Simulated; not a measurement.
# AlH3 (singlet): correlated methods under varied settings at distance Al1–H3 = 1.725 Å

What do other methods and options give for AlH3 (singlet) at this geometry, and how long do they take?

The runs use an electronic-structure code, Gaussian basis; the settings change from run to run.

21 further runs of the same task are left out: 9 for a known fault of the program, 9 that didn't finish, 3 set aside as unsound or not needed.

## Step 1: The system

The geometry derives from a PBE0/def2-TZVP stationary point (not a proven minimum). One bond is set to the value named and the two fragments are kept rigid.

4 atoms, charge 0, spin multiplicity 1.

Atoms are counted from 1 here; the program's logs count them from 0.

Bond lengths: Al1–H2 1.586 Å, Al1–H3 1.725 Å, Al1–H4 1.586 Å. Angles: H2–Al1–H3 120.0°, H2–Al1–H4 120.0°, H3–Al1–H4 120.0°.

## Step 2: NEVPT4(SD)(6,4)/cc-pVDZ

Input file in.yaml:

```yaml
crystal:
  periodic: [false, false, false]
  atoms:
    - {symbol: Al, position_ang: [0.002376, -0.004026, 0.000008]}
    - {symbol: H, position_ang: [1.588151, 0.011026, -0.000075]}
    - {symbol: H, position_ang: [-0.874265, 1.481611, -0.003027]}
    - {symbol: H, position_ang: [-0.777477, -1.384871, 0.002881]}
basis:
  gaussian: {orbitals: cc-pVDZ}
correlation: {method: fic_nevpt4_sd, electrons: outside_noble_gas, active_space: {window: {electrons: 6, orbitals: 4}, states: [{multiplicity: 1, weights: [1, 1, 0.5, 1]}], root: 3}}
```

Launch:

```
> dft run in.yaml --threads 1 --pin off --events-out ev --progress --plain --max-ram 2393MiB
```

Log:

```text
Functional definition: HF
  name "HF"
  cite "Fock, Z. Phys. 61, 126 (1930) doi:10.1007/BF01340294"
  parent pbe
  exchange = exact_x
  correlation = 0
597 factors; integrals over basis functions are off by at most 2.3e-7 eV
mean field evaluation 1: about -6629.0511 eV, gradient 8.0e0 eV
mean field evaluation 2: about -6629.0518 eV, gradient 8.0e0 eV
mean field evaluation 4: about -6629.4432 eV, gradient 1.9e-1 eV
mean field evaluation 8: about -6629.4433 eV, gradient 2.3e-5 eV
mean field -6629.44333652 eV, -243.6275490190 hartree, gradient 2.8e-6 eV, S^2 0.000000; 0 other end points of the search recorded, 0 dependent functions left out
reference -6629.44333652 eV, -243.6275490190 hartree; 8, 8 occupied and 25, 25 virtual orbitals, 597 factors
state -6629.41157281 eV, -243.6263817242 hartree
state -6623.48811196 eV, -243.4086985529 hartree
state -6623.05815889 eV, -243.3928980690 hartree
state -6618.84597699 eV, -243.2381032394 hartree
state -6629.41157281 eV, -243.6263817242 hartree; corrected -6632.07049472 eV, -243.7240953020 hartree
state -6623.48811196 eV, -243.4086985529 hartree; corrected -6626.95951408 eV, -243.5362702278 hartree
state -6623.05815889 eV, -243.3928980690 hartree; corrected -6626.65596076 eV, -243.5251148491 hartree
state -6618.84597699 eV, -243.2381032394 hartree; corrected -6622.47472214 eV, -243.3714571642 hartree
Total energy: -6622.47472214 eV, -243.3714571642 hartree
```

It took 0.51 s on 1 thread of Arm Neoverse V2, shared host.


## Step 3: BCCD on RHF/x2c-TZVPPall

Input file in.yaml:

```yaml
crystal:
  periodic: [false, false, false]
  atoms:
    - {symbol: Al, position_ang: [0.002376, -0.004026, 0.000008]}
    - {symbol: H, position_ang: [1.588151, 0.011026, -0.000075]}
    - {symbol: H, position_ang: [-0.874265, 1.481611, -0.003027]}
    - {symbol: H, position_ang: [-0.777477, -1.384871, 0.002881]}
basis:
  gaussian: {orbitals: x2c-TZVPPall}
magnetization: {spin_polarized: false}
correlation: {method: bccd, electrons: outside_noble_gas}
```

The command is unchanged.

Log, cut to the lines that bear on the results:

```text
Functional definition: HF
  name "HF"
  cite "Fock, Z. Phys. 61, 126 (1930) doi:10.1007/BF01340294"
  parent pbe
[...]
470 factors; integrals over basis functions are off by at most 8.0e-4 eV
[...]
mean field -6641.53173639 eV, -244.0717895205 hartree, gradient 2.5e-6 eV, S^2 0.000000; 0 other end points of the search recorded, 0 dependent functions left out
5 core orbitals not correlated: weight in the atoms' cores, before any rotation towards them, 1.000 or more for the frozen orbitals, at most 0.000 for the correlated occupied ones
reference -6641.53173639 eV, -244.0717895205 hartree; 3, 3 occupied and 76, 76 virtual orbitals, 470 factors
second order -2.55222655 eV of doubles, -0.00000000 eV of singles
cycle   1  -3.01127095 eV  change   -4.6e-1 eV  update   5.3e-2
[...]
cycle   8  -3.20621946 eV  change   -4.3e-6 eV  update   6.1e-6
Total energy: -6644.73795585 eV, -244.1896159124 hartree
Relativity: scalar
```

It took 0.84 s on 1 thread of Arm Neoverse V2, shared host.

From the report: correlation -3.2062 eV; largest double amplitude 0.04.

## Step 4: CISDTQ/STO-3G

in.yaml, as its differences from that of step 3:

```diff
@@ -8,4 +8,5 @@
 basis:
-  gaussian: {orbitals: x2c-TZVPPall}
-magnetization: {spin_polarized: false}
-correlation: {method: bccd, electrons: outside_noble_gas}
+  gaussian: {orbitals: STO-3G}
+hamiltonian: {pseudopotentials: {relativity: scalar}}
+correlation: {active_space: {ras: {orbitals: [3, 0, 4], electrons: 6, max_holes: 4, max_particles: 4}, fixed_orbitals: true}}
+output: {forces: true}
```

Same command.

Log, cut to the lines that bear on the results:

```text
Functional definition: HF
  name "HF"
  cite "Fock, Z. Phys. 61, 126 (1930) doi:10.1007/BF01340294"
  parent pbe
[...]
128 factors; integrals over basis functions are off by at most 1.5e-5 eV
[...]
mean field -6558.74246116 eV, -241.0293397722 hartree, gradient 2.5e-6 eV, S^2 0.000000; 0 other end points of the search recorded, 0 dependent functions left out
reference -6558.74246116 eV, -241.0293397722 hartree; 8, 8 occupied and 4, 4 virtual orbitals, 128 factors
state -6560.35154405 eV, -241.0884724777 hartree
[...]
Total energy: -6560.35154405 eV, -241.0884724777 hartree
Relativity: scalar
Atom 0 at     0.002376    -0.004026     0.000008 Å, force    -0.907028     1.537134    -0.003140 eV/Å
Atom 1 at     1.588151     0.011026    -0.000075 Å, force    -1.638597    -0.003985     0.000062 eV/Å
Atom 2 at    -0.874265     1.481611    -0.003027 Å, force     1.749923    -2.965583     0.006058 eV/Å
Atom 3 at    -0.777477    -1.384871     0.002881 Å, force     0.795702     1.432434    -0.002980 eV/Å
Dipole moment:     0.016278    -0.027585     0.000056 e Å
```

It took 0.09 s on 1 thread of Arm Neoverse V2, shared host.

From the report: 279 determinants.

## Step 5: CISDT/cc-pVDZ

Input file in.yaml:

```yaml
crystal:
  periodic: [false, false, false]
  atoms:
    - {symbol: Al, position_ang: [0.002376, -0.004026, 0.000008]}
    - {symbol: H, position_ang: [1.588151, 0.011026, -0.000075]}
    - {symbol: H, position_ang: [-0.874265, 1.481611, -0.003027]}
    - {symbol: H, position_ang: [-0.777477, -1.384871, 0.002881]}
basis:
  gaussian: {orbitals: cc-pVDZ, fitting: {mean_field: def2-universal-jkfit}}
correlation: {active_space: {ras: {orbitals: [3, 0, 25], electrons: 6, max_holes: 3, max_particles: 3}, fixed_orbitals: true}}
scf: {lower_state_search: light}
output: {forces: true}
```

The command is unchanged.

Log, cut to the lines that bear on the results:

```text
Functional definition: HF
  name "HF"
  cite "Fock, Z. Phys. 61, 126 (1930) doi:10.1007/BF01340294"
  parent pbe
[...]
182 factors; integrals over basis functions are off by at most 4.5e-1 eV
[...]
mean field -6629.44433154 eV, -243.6275855853 hartree, gradient 2.0e-6 eV, S^2 0.000000; 0 other end points of the search recorded, 0 dependent functions left out
reference -6629.44433154 eV, -243.6275855853 hartree; 8, 8 occupied and 25, 25 virtual orbitals, 182 factors
state -6632.14207454 eV, -243.7267258120 hartree
[...]
Total energy: -6632.14207454 eV, -243.7267258120 hartree
Atom 0 at     0.002376    -0.004026     0.000008 Å, force    -0.696050     1.179592    -0.002410 eV/Å
Atom 1 at     1.588151     0.011026    -0.000075 Å, force    -0.004526     0.029537    -0.000061 eV/Å
Atom 2 at    -0.874265     1.481611    -0.003027 Å, force     0.724244    -1.227372     0.002507 eV/Å
Atom 3 at    -0.777477    -1.384871     0.002881 Å, force    -0.023668     0.018242    -0.000037 eV/Å
Dipole moment:     0.027711    -0.046961     0.000096 e Å
```

It took 0.72 s on 1 thread of Arm Neoverse V2, shared host.

From the report: 39,576 determinants.

## Step 6: CCSD on UHF/aug-cc-pVDZ

Input file in.yaml:

```yaml
crystal:
  periodic: [false, false, false]
  atoms:
    - {symbol: Al, position_ang: [0.002376, -0.004026, 0.000008]}
    - {symbol: H, position_ang: [1.588151, 0.011026, -0.000075]}
    - {symbol: H, position_ang: [-0.874265, 1.481611, -0.003027]}
    - {symbol: H, position_ang: [-0.777477, -1.384871, 0.002881]}
basis:
  gaussian: {orbitals: aug-cc-pVDZ}
magnetization: {spin_polarized: true, initial_magnetization: 0}
correlation: {method: ccsd, electrons: outside_noble_gas}
accuracy: high
```

The command is unchanged.

Log, cut to the lines that bear on the results:

```text
Functional definition: HF
  name "HF"
  cite "Fock, Z. Phys. 61, 126 (1930) doi:10.1007/BF01340294"
  parent pbe
[...]
1054 factors; integrals over basis functions are off by at most 3.3e-9 eV
[...]
mean field -6629.46408299 eV, -243.6283114377 hartree, gradient 2.3e-8 eV, S^2 0.000000; 0 other end points of the search recorded, 0 dependent functions left out
5 core orbitals not correlated: weight in the atoms' cores, before any rotation towards them, 1.000 or more for the frozen orbitals, at most 0.000 for the correlated occupied ones
reference -6629.46408299 eV, -243.6283114377 hartree; 3, 3 occupied and 46, 46 virtual orbitals, 1054 factors
second order -2.20478161 eV of doubles, -0.00000000 eV of singles
cycle   1  -2.70212357 eV  change   -5.0e-1 eV  update   5.4e-2
[...]
cycle  19  -2.90281801 eV  change  -9.7e-11 eV  update  3.6e-10
Total energy: -6632.36690100 eV, -243.7349880319 hartree
```

Run time: 1.6 s. Hardware: 1 thread of Arm Neoverse V2, shared host.

From the report: ⟨S²⟩ of the determinant 0.000 (pure singlet: 0.00); correlation -2.9028 eV; T1 0.009; largest double amplitude 0.03.

## Step 7: CCSD/def2-SVPD

in.yaml, as its differences from that of step 6:

```diff
@@ -8,5 +8,8 @@
 basis:
-  gaussian: {orbitals: aug-cc-pVDZ}
+  gaussian: {orbitals: def2-SVPD}
 magnetization: {spin_polarized: true, initial_magnetization: 0}
-correlation: {method: ccsd, electrons: outside_noble_gas}
+hamiltonian: {xc: {name: B3LYP}}
+correlation: {method: ccsd, electrons: all}
 accuracy: high
+scf: {lower_state_search: full}
+output: {forces: true}
```

The command is unchanged.

Log, cut to the lines that bear on the results:

```text
Functional definition: B3LYP
  name "B3LYP"
  cite "Stephens, Devlin, Chabalowski & Frisch, J. Phys. Chem. 98, 11623 (1994) doi:10.1021/j100096a001"
  cite "Becke, Phys. Rev. A 38, 3098 (1988) doi:10.1103/PhysRevA.38.3098"
  cite "Lee, Yang & Parr, Phys. Rev. B 37, 785 (1988) doi:10.1103/PhysRevB.37.785"
  cite "Vosko, Wilk & Nusair, Can. J. Phys. 58, 1200 (1980) doi:10.1139/p80-159"
[...]
905 factors; integrals over basis functions are off by at most 3.9e-9 eV
[...]
mean field -6643.42559407 eV, -244.1413875066 hartree, gradient 1.5e-8 eV, S^2 0.000000; 0 other end points of the search recorded, 0 dependent functions left out
reference -6627.22719234 eV, -243.5461072226 hartree; 8, 8 occupied and 40, 40 virtual orbitals, 905 factors
second order -2.58514445 eV of doubles, -0.15370955 eV of singles
cycle   1  -3.17109621 eV  change   -4.3e-1 eV  update   4.9e-2
[...]
cycle  18  -3.34580137 eV  change  -2.5e-10 eV  update  9.8e-10
[...]
Total energy: -6630.57299371 eV, -243.6690631550 hartree
Atom 0 at     0.002376    -0.004026     0.000008 Å, force    -0.698647     1.183993    -0.002419 eV/Å
Atom 1 at     1.588151     0.011026    -0.000075 Å, force    -0.119216     0.028802    -0.000055 eV/Å
Atom 2 at    -0.874265     1.481611    -0.003027 Å, force     0.785438    -1.331076     0.002719 eV/Å
Atom 3 at    -0.777477    -1.384871     0.002881 Å, force     0.032426     0.118282    -0.000245 eV/Å
Dipole moment:     0.028755    -0.048730     0.000100 e Å
```

Wall time 15 s (1 thread of Arm Neoverse V2, shared host); peak memory 0.3 GiB.

From the report: ⟨S²⟩ of the determinant 0.000 (pure singlet: 0.00); correlation -3.3458 eV; T1 0.011; largest double amplitude 0.04. The orbitals are Kohn-Sham ones, so correlation energy and T1 don't compare with those on Hartree-Fock orbitals.

## Step 8: All runs side by side

Where basis and cores are those of an earlier FCI/cc-pVDZ run (-6632.2470 eV), and the state is the same kind, the miss against it is given.

```tsv
level	correlated	functions	energy (eV)	from FCI (meV)	time
NEVPT4(SD)(6,4)/cc-pVDZ (excited root 3 of an average)	outside noble gas	33	-6622.4747		0.51 s
BCCD on RHF/x2c-TZVPPall	outside noble gas	84	-6644.7380		0.84 s
CISDTQ/STO-3G (relativity set)	valence	12	-6560.3515		0.09 s
CISDT/cc-pVDZ	outside noble gas	33	-6632.1421	105.0	0.72 s
CCSD on UHF/aug-cc-pVDZ	outside noble gas	54	-6632.3669		1.6 s
CCSD/def2-SVPD (on B3LYP orbitals)	all	48	-6630.5730		15 s
```

## Step 9: Outcome

```
quantity                                     value
    runs                                         6
quickest    CISDTQ/STO-3G (relativity set), 0.09 s
 slowest  CCSD/def2-SVPD (on B3LYP orbitals), 15 s
```

What this shows: Total energies in different bases, with other cores or another treatment of relativity can't be set against each other. CCSD/def2-SVPD (on B3LYP orbitals) took 161 times as long as CISDTQ/STO-3G (relativity set); the jobs differ in more than the method.
